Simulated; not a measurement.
# SiH₃O (doublet): one geometry, many settings at distance Si1–O2 = 1.507 Å, part 2 of 2

Gaussian basis; the settings change from run to run. Earlier steps stand in the parts before.

**9. MRCISD+Q(11,7)/STO-3G**

File in.yaml:

```yaml
crystal:
  periodic: [false, false, false]
  atoms:
    - {symbol: Si, position_ang: [0.003252, 0.000000, 0.481694]}
    - {symbol: O, position_ang: [-0.020406, 0.000002, -1.025121]}
    - {symbol: H, position_ang: [1.475461, -0.000114, 0.732100]}
    - {symbol: H, position_ang: [-0.620989, 1.217950, 1.058990]}
    - {symbol: H, position_ang: [-0.621177, -1.217854, 1.058990]}
basis:
  gaussian: {orbitals: STO-3G}
magnetization: {spin_polarized: false, initial_magnetization: 1}
correlation: {method: fic_mrcisd_q, electrons: outside_noble_gas, active_space: {window: {electrons: 11, orbitals: 7}}}
```

Started as:

```
$ dft run in.yaml --threads 1 --pin off --events-out ev --progress --plain --max-ram 2393MiB
```

The program printed:

```text
Functional definition: HF
  name "HF"
  cite "Fock, Z. Phys. 61, 126 (1930) doi:10.1007/BF01340294"
  parent pbe
  exchange = exact_x
  correlation = 0
204 factors; integrals over basis functions are off by at most 2.9e-5 eV
mean field evaluation 1: about -9821.1439 eV, gradient 2.4e1 eV
mean field evaluation 2: about -9821.1671 eV, gradient 2.4e1 eV
mean field evaluation 4: about -9826.4852 eV, gradient 4.7e0 eV
mean field evaluation 8: about -9826.7016 eV, gradient 9.0e-4 eV
mean field evaluation 16: about -9826.5422 eV, gradient 1.5e-1 eV
mean field evaluation 32: about -9826.6861 eV, gradient 4.0e-1 eV
mean field -9826.69985227 eV, -361.1245587946 hartree, gradient 1.5e-6 eV, S^2 0.750000; 7 other end points of the search recorded, 0 dependent functions left out
reference -9826.69985227 eV, -361.1245587946 hartree; 13, 12 occupied and 4, 5 virtual orbitals, 204 factors
state -9827.18908998 eV, -361.1425379488 hartree
contracted CI cycle   1: correlation 0.00000000 eV, 0.0000000000 hartree, residual 8.23e0 eV
contracted CI cycle   2: correlation -1.44122747 eV, -0.0529641326 hartree, residual 2.46e0 eV
contracted CI cycle   3: correlation -1.57058187 eV, -0.0577178193 hartree, residual 6.15e-1 eV
contracted CI cycle   4: correlation -1.57866263 eV, -0.0580147814 hartree, residual 1.36e-1 eV
contracted CI cycle   5: correlation -1.57909721 eV, -0.0580307521 hartree, residual 3.73e-2 eV
contracted CI cycle   6: correlation -1.57913281 eV, -0.0580320603 hartree, residual 1.58e-2 eV
contracted CI cycle   7: correlation -1.57913964 eV, -0.0580323112 hartree, residual 5.74e-3 eV
contracted CI cycle   8: correlation -1.57914054 eV, -0.0580323443 hartree, residual 1.68e-3 eV
state -9827.18908998 eV, -361.1425379488 hartree; corrected -9828.83288974 eV, -361.2029464758 hartree
state -9827.16444035 eV, -361.1416320916 hartree
contracted CI cycle   1: correlation 0.00000000 eV, 0.0000000000 hartree, residual 8.24e0 eV
contracted CI cycle   2: correlation -1.44048572 eV, -0.0529368737 hartree, residual 2.61e0 eV
contracted CI cycle   3: correlation -1.58519445 eV, -0.0582548216 hartree, residual 6.10e-1 eV
contracted CI cycle   4: correlation -1.59297997 eV, -0.0585409341 hartree, residual 1.48e-1 eV
contracted CI cycle   5: correlation -1.59339562 eV, -0.0585562089 hartree, residual 4.41e-2 eV
contracted CI cycle   6: correlation -1.59344256 eV, -0.0585579342 hartree, residual 1.52e-2 eV
contracted CI cycle   7: correlation -1.59344812 eV, -0.0585581385 hartree, residual 5.10e-3 eV
contracted CI cycle   8: correlation -1.59344866 eV, -0.0585581580 hartree, residual 1.86e-3 eV
contracted CI cycle   9: correlation -1.59344874 eV, -0.0585581609 hartree, residual 7.84e-4 eV
state -9827.16444035 eV, -361.1416320916 hartree; corrected -9828.82453765 eV, -361.2026395422 hartree
state -9827.18908998 eV, -361.1425379488 hartree; corrected -9828.83288974 eV, -361.2029464758 hartree
the orbitals are reached from a further start. From the first start the search ends at -9827.16443574 eV, -361.1416319222 hartree
WARN: 1 active orbitals are nearly empty or full. The corrections depend on them more than the energy does, and are more stable in an active space without them
Total energy: -9828.83288974 eV, -361.2029464758 hartree
```

Run time: 2 s. Hardware: 1 thread of Arm Neoverse V1, shared host.

From the report: 96 determinants; active occupations 2.00, 2.00, 2.00, 2.00, 1.97, 1.00, 0.03. The report marks this result as in doubt.

**10. MP2 on UHF/cc-pVDZ**

Changes to in.yaml since step 9:

```diff
@@ -9,4 +9,5 @@
 basis:
-  gaussian: {orbitals: STO-3G}
-magnetization: {spin_polarized: false, initial_magnetization: 1}
-correlation: {method: fic_mrcisd_q, electrons: outside_noble_gas, active_space: {window: {electrons: 11, orbitals: 7}}}
+  gaussian: {orbitals: cc-pVDZ}
+magnetization: {spin_polarized: true, initial_magnetization: 1}
+correlation: {method: mp2, electrons: valence}
+scf: {lower_state_search: light}
```

Same command.

The program printed:

```text
Functional definition: HF
  name "HF"
  cite "Fock, Z. Phys. 61, 126 (1930) doi:10.1007/BF01340294"
  parent pbe
  exchange = exact_x
  correlation = 0
438 factors; integrals over basis functions are off by at most 1.0e-3 eV
mean field evaluation 1: about -9939.4291 eV, gradient 2.8e1 eV
mean field evaluation 2: about -9939.4691 eV, gradient 2.8e1 eV
mean field evaluation 4: about -9944.5494 eV, gradient 5.6e0 eV
mean field evaluation 8: about -9945.3482 eV, gradient 5.2e-1 eV
mean field evaluation 16: about -9945.3549 eV, gradient 8.0e-6 eV
mean field evaluation 32: about -9945.3548 eV, gradient 1.5e-1 eV
mean field evaluation 64: about -9945.3538 eV, gradient 2.1e-1 eV
mean field -9945.35491409 eV, -365.4850518892 hartree, gradient 8.0e-6 eV, S^2 0.758219; 5 other end points of the search recorded, 0 dependent functions left out
6 core orbitals not correlated: weight in the atoms' cores, before any rotation towards them, 1.000 or more for the frozen orbitals, at most 0.000 for the correlated occupied ones
reference -9945.35491409 eV, -365.4850518892 hartree; 7, 6 occupied and 34, 35 virtual orbitals, 438 factors
second order -6.60011556 eV of doubles, -0.00000000 eV of singles
Total energy: -9951.95502965 eV, -365.7276016624 hartree
```

It took 0.78 s on 1 thread of Arm Neoverse V1, shared host.

From the report: ⟨S²⟩ of the determinant 0.758 (pure doublet: 0.75).

**11. The runs in one table**

Where basis and cores are those of an earlier UCCSDT(Q)/cc-pVDZ run (-9953.1492 eV), and the state is the same kind, the miss against it is given. † marks a result that the program doubts.

```tsv
level	correlated	functions	energy (eV)	from UCCSDT(Q) (meV)	time
MP2 on ROHF/STO-3G	outside noble gas	17	-9828.1494		0.15 s
FCI/STO-3G	valence	17	-9828.8564		1.1 s
NEVPT2(1,7)/6-31G †	outside noble gas	28	-9945.7960		1.8 s
MRCISD+Q(5,3)/STO-3G (excited root 1 of an average) †	all	17	-9828.7533		0.66 s
CCSD on UHF/cc-pVDZ	outside noble gas	47	-9952.9667	182.5	7 s
BCCD on UHF/cc-pVDZ	valence	47	-9952.9465	202.7	4.5 s
NEVPT2(9,5)/cc-pVDZ †	outside noble gas	47	-9951.5108	1638.4	1.3 s
MRCISD+Q(11,7)/STO-3G †	outside noble gas	17	-9828.8329		2 s
MP2 on UHF/cc-pVDZ	valence	47	-9951.9550	1194.2	0.78 s
```

**12. Results**

The summary covers parts 1 to 2.

| quantity | value |
| --- | --- |
| runs | 9 |
| quickest | MP2 on ROHF/STO-3G, 0.15 s |
| slowest | CCSD on UHF/cc-pVDZ, 7 s |

In words: Total energies in different bases, with other cores or another treatment of relativity can't be set against each other. CCSD on UHF/cc-pVDZ took 47 times as long as MP2 on ROHF/STO-3G; the jobs differ in more than the method. Among the correlated runs with a miss given, it spans +183 to +1638 meV.
